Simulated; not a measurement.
For zinc-blende CdS (metastable phase), r²SCAN (PAW) gives:

```
Quantity                              Result
------------------------------  ------------
equilibrium lattice constant a       5.878 Å
bulk modulus B0                     60.5 GPa
cohesive energy                 2.82 eV/atom
band gap at the measured cell        1.61 eV
```

**Question.** What does Hartree–Fock (PAW) give for the same quantities?

**Answer.** 
- lattice constant a: 6.038 Å (increases by 2.7 %)
- bulk modulus: 56.2 GPa (drops by 7.1 %)
- cohesive energy: 1.81 eV/atom (decreases by 1.01 eV/atom)
- band gap at the measured cell: 8.51 eV (goes up by 6.90 eV)

For comparison: lattice constant a 5.832 Å (measured, room temperature, no zero-point or thermal correction, our sources range from 5.818 to 5.832; as tabulated in arXiv:1206.3780); cohesive energy 2.87 eV/atom (measured, zero-point energy (9/8 kB θD) added and atomic spin-orbit splittings removed, spin-orbit-averaged atoms; as tabulated in Albrecht et al. (1997), arXiv:cond-mat/9706128); band gap 2.48 eV (measured, 4 K, zero-point motion not removed, our sources range from 2.48 to 2.55; as tabulated in arXiv:1206.3780).

Changes are worked out from the printed values.

Unless a cell is named, each level is at its own relaxed cell (r²SCAN 25.38, Hartree–Fock 27.52 Å³/atom).

Levels without +SOC have no spin–orbit coupling; where heavier elements are present it shifts gaps, mostly down, and can invert bands. Density-functional gaps are differences of (generalised) Kohn–Sham levels.

Caveats: the Hartree–Fock cell is over a tenth larger in volume than the published one, in the same zinc-blende structure; Hartree–Fock leaves out electron correlation, which helps bind the crystal. The program's density-functional and Hartree–Fock values are scalar-relativistic unless marked +SOC, with PAW data made under PBE.
